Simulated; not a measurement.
Species: CH$_{2}$O$_{2}$, charge 0, singlet. CH2O2 (SMILES OC=O).
B3LYP-D3(BJ)/def2-TZVP minimum from the program:
```xyz
5

O     -1.0316    -0.4355    -0.0191
C      0.0042     0.4206     0.0039
O      1.1586     0.1057     0.0179
H     -0.6697    -1.3375    -0.0221
H     -0.3712     1.4518     0.0079
```

Total energies in hartree. Open shells are spin-unrestricted; no spin-orbit coupling. Correlated methods leave the cores frozen. No relativity. For partners of very few electrons the exact lower level stands in for a higher one.

| species | HF/cc-pVTZ | CCSD(T)/cc-pVTZ | HF/cc-pVQZ | CCSD(T)/cc-pVQZ | CCSD(T)/cc-pVDZ | CCSDT(Q)/cc-pVDZ |
|---|---|---|---|---|---|---|
| 1: CH2O2 (SMILES O=CO) | -188.84121 | -189.50180 | -188.85603 | -189.56158 | -189.30834 | -189.31046 |
| 2: O (triplet) | -74.81176 | -74.97396 | -74.81729 | -74.99357 | -74.90995 | -74.91013 |
| 3: C (triplet) | -37.69157 | -37.78076 | -37.69331 | -37.78654 | -37.76038 | -37.76071 |
| 4: H (doublet) | -0.49981 | -0.49981 | -0.49995 | -0.49995 | -0.49928 | -0.49928 |

**Question.** Work out the enthalpy of formation at 298 K (by atomisation, with harmonic B3LYP-D3(BJ) thermal terms and the atoms' measured values of the G2/97 table; no spin-orbit terms) in kcal/mol: take Hartree-Fock from cc-pVQZ, extrapolate the CCSD(T) correlation energy as X^-3 (X = 3, 4), and add CCSDT(Q) - CCSD(T) in cc-pVDZ. The further terms named in the bracket sum to +0.65427 hartree. 1 hartree = 627.51 kcal/mol.

**Answer.** 
Species 1: correlation (64·(-0.70555) - 27·(-0.66059))/37 = -0.73836; step -0.00212; E1 = -188.85603 + (-0.73836) + (-0.00212) = -189.59651
Species 2: correlation (64·(-0.17628) - 27·(-0.16220))/37 = -0.18655; step -0.00018; E2 = -74.81729 + (-0.18655) + (-0.00018) = -75.00402
Species 3: correlation (64·(-0.09323) - 27·(-0.08919))/37 = -0.09618; step -0.00033; E3 = -37.69331 + (-0.09618) + (-0.00033) = -37.78982
Species 4: correlation (64·(0.00000) - 27·(0.00000))/37 = 0.00000; step +0.00000; E4 = -0.49995 + (0.00000) + (+0.00000) = -0.49995
+1·E1 -2·E2 -1·E3 -2·E4 +0.65427 = -0.14448 hartree = -90.7 kcal/mol. Measured: -90.5 kcal/mol, -378.7 kJ/mol (G2/97 table in ASE (Curtiss et al.)); atomic spin-orbit terms, which the calculations lack, would raise the computed values. The composite differs from it by -0.2 kcal/mol; core, relativistic and spin-orbit terms are not in it.
